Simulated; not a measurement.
# BNH (quartet): correlated methods under varied settings at distance B1–H3 = 0.951 Å

Aim: run BNH (quartet) at one geometry under a spread of methods and options, and see what each costs and gives.

Method: the settings change from run to run; program: unnamed code, Gaussian basis.

19 further runs of the same task are left out: 2 for a known fault of the program, 1 for a mislabelled method, 14 that didn't finish, 2 set aside as unsound or not needed.

### Step 1. What is computed

The geometry derives from a PBE0/def2-TZVP stationary point (not a proven minimum). One bond is set to the value named and the two fragments are kept rigid.

3 atoms, charge 0, spin multiplicity 4.

Atoms are counted from 1 here; the program's logs count them from 0.

Bond lengths: B1–N2 1.503 Å, B1–H3 0.951 Å. Angles: N2–B1–H3 117.0°.

### Step 2. MRCISD+Q(relaxed)(5,4)/cc-pVDZ

Contents of in.yaml:

```yaml
crystal:
  periodic: [false, false, false]
  atoms:
    - {symbol: B, position_ang: [0.000000, -0.177334, 0.779019]}
    - {symbol: N, position_ang: [0.000000, 0.095319, -0.698970]}
    - {symbol: H, position_ang: [0.000000, 0.577479, 1.357515]}
basis:
  gaussian: {orbitals: cc-pVDZ, fitting: {mean_field: def2-universal-jkfit}}
magnetization: {spin_polarized: false, initial_magnetization: 3}
correlation: {method: fic_mrcisd_q_relaxed, electrons: outside_noble_gas, active_space: {window: {electrons: 5, orbitals: 4}}}
scf: {lower_state_search: light}
```

On the command line:

```
dft run in.yaml --threads 1 --pin off --events-out ev --progress --plain --max-ram 2393MiB
```

What it wrote, cut to the lines that bear on the results:

```text
Functional definition: HF
  name "HF"
  cite "Fock, Z. Phys. 61, 126 (1930) doi:10.1007/BF01340294"
  parent pbe
[...]
170 factors; integrals over basis functions are off by at most 1.4e-1 eV
[...]
mean field -2164.06457467 eV, -79.5279062636 hartree, gradient 3.3e-6 eV, S^2 3.750000; 2 other end points of the search recorded, 0 dependent functions left out
reference -2164.06457467 eV, -79.5279062636 hartree; 8, 5 occupied and 25, 28 virtual orbitals, 170 factors
state -2164.06457467 eV, -79.5279062636 hartree
contracted CI cycle   1: correlation 0.00000000 eV, 0.0000000000 hartree, residual 1.98e1 eV
contracted CI cycle   2: correlation -4.64565207 eV, -0.1707245646 hartree, residual 2.41e0 eV
contracted CI cycle   3: correlation -4.74546755 eV, -0.1743927159 hartree, residual 8.12e-1 eV
contracted CI cycle   4: correlation -4.75725131 eV, -0.1748257612 hartree, residual 3.15e-1 eV
contracted CI cycle   5: correlation -4.75947835 eV, -0.1749076034 hartree, residual 1.09e-1 eV
contracted CI cycle   6: correlation -4.75972308 eV, -0.1749165969 hartree, residual 3.62e-2 eV
contracted CI cycle   7: correlation -4.75975015 eV, -0.1749175916 hartree, residual 1.21e-2 eV
contracted CI cycle   8: correlation -4.75975277 eV, -0.1749176881 hartree, residual 3.62e-3 eV
contracted CI cycle   9: correlation -4.75975306 eV, -0.1749176988 hartree, residual 1.48e-3 eV
state -2164.06457467 eV, -79.5279062636 hartree; corrected -2169.16479643 eV, -79.7153359561 hartree
WARN: 1 active orbitals are nearly empty or full. The corrections depend on them more than the energy does, and are more stable in an active space without them
Total energy: -2169.16479643 eV, -79.7153359561 hartree
```

It took 0.57 s on 1 thread of Arm Neoverse V1, shared host.

From the report: 3 determinants; active occupations 2.00, 1.00, 1.00, 1.00. The report marks this result as in doubt.

### Step 3. MP2 on UHF/cc-pVDZ

Contents of in.yaml:

```yaml
crystal:
  periodic: [false, false, false]
  atoms:
    - {symbol: B, position_ang: [0.000000, -0.177334, 0.779019]}
    - {symbol: N, position_ang: [0.000000, 0.095319, -0.698970]}
    - {symbol: H, position_ang: [0.000000, 0.577479, 1.357515]}
basis:
  gaussian: {orbitals: cc-pVDZ}
magnetization: {spin_polarized: true, initial_magnetization: 3}
correlation: {method: mp2, electrons: all}
```

Launched as before.

What it wrote:

```text
Functional definition: HF
  name "HF"
  cite "Fock, Z. Phys. 61, 126 (1930) doi:10.1007/BF01340294"
  parent pbe
  exchange = exact_x
  correlation = 0
311 factors; integrals over basis functions are off by at most 9.2e-4 eV
mean field evaluation 1: about -2162.9641 eV, gradient 9.8e0 eV
mean field evaluation 2: about -2162.9655 eV, gradient 9.8e0 eV
mean field evaluation 4: about -2164.1307 eV, gradient 1.3e0 eV
mean field evaluation 8: about -2164.2177 eV, gradient 1.8e-1 eV
mean field evaluation 16: about -2160.1628 eV, gradient 1.6e1 eV
mean field evaluation 32: about -2163.2149 eV, gradient 5.3e0 eV
mean field -2164.21989775 eV, -79.5336142816 hartree, gradient 2.4e-6 eV, S^2 3.759486; 5 other end points of the search recorded, 0 dependent functions left out
reference -2164.21989775 eV, -79.5336142816 hartree; 8, 5 occupied and 25, 28 virtual orbitals, 311 factors
second order -4.11594859 eV of doubles, -0.00000000 eV of singles
Total energy: -2168.33584634 eV, -79.6848726022 hartree
```

Run time: 0.21 s. Hardware: 1 thread of Arm Neoverse V1, shared host.

From the report: ⟨S²⟩ of the determinant 3.759 (pure quartet: 3.75).

### Step 4. CCSD on UHF/cc-pVDZ

in.yaml: that of step 3 with these lines changed.

```diff
@@ -7,4 +7,5 @@
 basis:
-  gaussian: {orbitals: cc-pVDZ}
+  gaussian: {orbitals: cc-pVDZ, fitting: {mean_field: def2-universal-jkfit}}
 magnetization: {spin_polarized: true, initial_magnetization: 3}
-correlation: {method: mp2, electrons: all}
+correlation: {method: ccsd, electrons: outside_noble_gas}
+accuracy: high
```

The command is unchanged.

What it wrote, cut to the lines that bear on the results:

```text
Functional definition: HF
  name "HF"
  cite "Fock, Z. Phys. 61, 126 (1930) doi:10.1007/BF01340294"
  parent pbe
[...]
170 factors; integrals over basis functions are off by at most 1.4e-1 eV
[...]
mean field -2164.21944761 eV, -79.5335977390 hartree, gradient 1.3e-8 eV, S^2 3.759485; 7 other end points of the search recorded, 0 dependent functions left out
determinant -2164.21944761 eV, -79.5335977390 hartree, with singles and doubles -2169.05615404 eV, -79.7113434220 hartree
determinant -2162.51450989 eV, -79.4709424334 hartree, with singles and doubles -2167.62977899 eV, -79.6589251057 hartree
determinant -2161.96222858 eV, -79.4506464695 hartree, with singles and doubles -2167.03714416 eV, -79.6371461775 hartree
determinant -2161.78226492 eV, -79.4440329270 hartree, with singles and doubles -2166.80803364 eV, -79.6287265212 hartree
2 core orbitals not correlated: weight in the atoms' cores, before any rotation towards them, 1.000 or more for the frozen orbitals, at most 0.000 for the correlated occupied ones
reference -2164.21944761 eV, -79.5335977390 hartree; 6, 3 occupied and 25, 28 virtual orbitals, 170 factors
second order -4.01820502 eV of doubles, -0.00000000 eV of singles
cycle   1  -4.83707839 eV  change   -3.7e-4 eV  update   2.0e-3
[...]
cycle  20  -4.83848523 eV  change   6.1e-10 eV  update  7.1e-10
Total energy: -2169.05793284 eV, -79.7114087915 hartree
```

Wall time 0.9 s (1 thread of Arm Neoverse V1, shared host).

From the report: ⟨S²⟩ of the determinant 3.759 (pure quartet: 3.75); correlation -4.8385 eV; T1 0.020; largest double amplitude 0.03.

### Step 5. BCCD on UHF/cc-pVDZ

in.yaml: that of step 4 with these lines changed.

```diff
@@ -7,5 +7,5 @@
 basis:
-  gaussian: {orbitals: cc-pVDZ, fitting: {mean_field: def2-universal-jkfit}}
+  gaussian: {orbitals: cc-pVDZ}
 magnetization: {spin_polarized: true, initial_magnetization: 3}
-correlation: {method: ccsd, electrons: outside_noble_gas}
+correlation: {method: bccd, electrons: outside_noble_gas}
 accuracy: high
```

The command is unchanged.

What it wrote, cut to the lines that bear on the results:

```text
Functional definition: HF
  name "HF"
  cite "Fock, Z. Phys. 61, 126 (1930) doi:10.1007/BF01340294"
  parent pbe
[...]
675 factors; integrals over basis functions are off by at most 2.8e-9 eV
[...]
mean field -2164.21992140 eV, -79.5336151505 hartree, gradient 3.9e-8 eV, S^2 3.759486; 7 other end points of the search recorded, 0 dependent functions left out
determinant -2164.21992140 eV, -79.5336151505 hartree, with singles and doubles -2169.05650324 eV, -79.7113562549 hartree
determinant -2162.51488359 eV, -79.4709561668 hartree, with singles and doubles -2167.62988917 eV, -79.6589291545 hartree
determinant -2161.96286164 eV, -79.4506697342 hartree, with singles and doubles -2167.03747272 eV, -79.6371582518 hartree
determinant -2161.78278689 eV, -79.4440521092 hartree, with singles and doubles -2166.80828690 eV, -79.6287358280 hartree
2 core orbitals not correlated: weight in the atoms' cores, before any rotation towards them, 1.000 or more for the frozen orbitals, at most 0.000 for the correlated occupied ones
reference -2164.21992140 eV, -79.5336151505 hartree; 6, 3 occupied and 25, 28 virtual orbitals, 675 factors
second order -4.01945689 eV of doubles, -0.00000000 eV of singles
cycle   1  -4.83101586 eV  change    5.6e-3 eV  update   6.0e-3
[...]
cycle  25  -4.82979959 eV  change  -1.8e-10 eV  update   1.1e-9
Total energy: -2169.04972099 eV, -79.7111070118 hartree
```

It took 2 s on 1 thread of Arm Neoverse V1, shared host.

From the report: ⟨S²⟩ of the determinant 3.759 (pure quartet: 3.75); correlation -4.8298 eV; largest double amplitude 0.03.

### Step 6. CCSDT(Q) on ROHF/def2-SVP

Contents of in.yaml:

```yaml
crystal:
  periodic: [false, false, false]
  atoms:
    - {symbol: B, position_ang: [0.000000, -0.177334, 0.779019]}
    - {symbol: N, position_ang: [0.000000, 0.095319, -0.698970]}
    - {symbol: H, position_ang: [0.000000, 0.577479, 1.357515]}
basis:
  gaussian: {orbitals: def2-SVP}
magnetization: {spin_polarized: false, initial_magnetization: 3}
correlation: {method: ccsdt_q, electrons: outside_noble_gas}
output: {forces: true}
```

Launched as before.

What it wrote, cut to the lines that bear on the results:

```text
Functional definition: HF
  name "HF"
  cite "Fock, Z. Phys. 61, 126 (1930) doi:10.1007/BF01340294"
  parent pbe
[...]
597 factors; integrals over basis functions are off by at most 1.5e-7 eV
[...]
mean field -2162.07290985 eV, -79.4547139313 hartree, gradient 2.7e-6 eV, S^2 3.750000; 5 other end points of the search recorded, 0 dependent functions left out
[...]
determinant -2162.07290985 eV, -79.4547139313 hartree, with singles and doubles -2167.05089434 eV, -79.6376514872 hartree
determinant -2160.41348146 eV, -79.3937310628 hartree, with singles and doubles -2165.65607944 eV, -79.5863929850 hartree
determinant -2159.69626631 eV, -79.3673738921 hartree, with singles and doubles -2165.02000556 eV, -79.5630177011 hartree
determinant -2159.67045019 eV, -79.3664251673 hartree, with singles and doubles -2164.82474192 eV, -79.5558418947 hartree
2 core orbitals not correlated: weight in the atoms' cores, before any rotation towards them, 1.000 or more for the frozen orbitals, at most 0.000 for the correlated occupied ones
reference -2162.07290985 eV, -79.4547139313 hartree; 6, 3 occupied and 25, 28 virtual orbitals, 597 factors
second order -4.09820025 eV of doubles, -0.10329269 eV of singles
cycle   1  -4.76897316 eV  change   -5.7e-1 eV  update   5.7e-2
[...]
cycle  21  -5.10055426 eV  change    2.5e-7 eV  update   6.1e-7
perturbative correction -0.00508148 eV, -0.0001867408 hartree
[...]
Total energy: -2167.17854558 eV, -79.6423425838 hartree
Atom 0 at     0.000000    -0.177334     0.779019 Å, force     0.000000    -9.536544    -7.124508 eV/Å
Atom 1 at     0.000000     0.095319    -0.698970 Å, force    -0.000000    -0.042666    -0.470637 eV/Å
Atom 2 at     0.000000     0.577479     1.357515 Å, force     0.000000     9.579210     7.595145 eV/Å
Dipole moment:     0.000000     0.043969     0.190815 e Å
```

It took 70 s on 1 thread of Arm Neoverse V1, shared host; peak memory 0.75 GiB.

From the report: correlation -5.1056 eV; T1 0.023; largest double amplitude 0.04.

### Step 7. All runs side by side

Where basis and cores are those of an earlier UCCSDT(Q)/cc-pVDZ run (-2169.1828 eV), and the state is the same kind, the miss against it is given. † marks a result that the program doubts.

```tsv
level	correlated	functions	energy (eV)	from UCCSDT(Q) (meV)	time
MRCISD+Q(relaxed)(5,4)/cc-pVDZ †	outside noble gas	33	-2169.1648	18.0	0.57 s
MP2 on UHF/cc-pVDZ	all	33	-2168.3358		0.21 s
CCSD on UHF/cc-pVDZ	outside noble gas	33	-2169.0579	124.9	0.9 s
BCCD on UHF/cc-pVDZ	outside noble gas	33	-2169.0497	133.1	2 s
CCSDT(Q) on ROHF/def2-SVP	outside noble gas	33	-2167.1785		70 s
```

### Step 8. Results

```
quantity                            value
    runs                                5
quickest       MP2 on UHF/cc-pVDZ, 0.21 s
 slowest  CCSDT(Q) on ROHF/def2-SVP, 70 s
```

Total energies in different bases, with other cores or another treatment of relativity can't be set against each other. CCSDT(Q) on ROHF/def2-SVP took 331 times as long as MP2 on UHF/cc-pVDZ; the jobs differ in more than the method. Among the correlated runs with a miss given, it spans +18 to +133 meV.
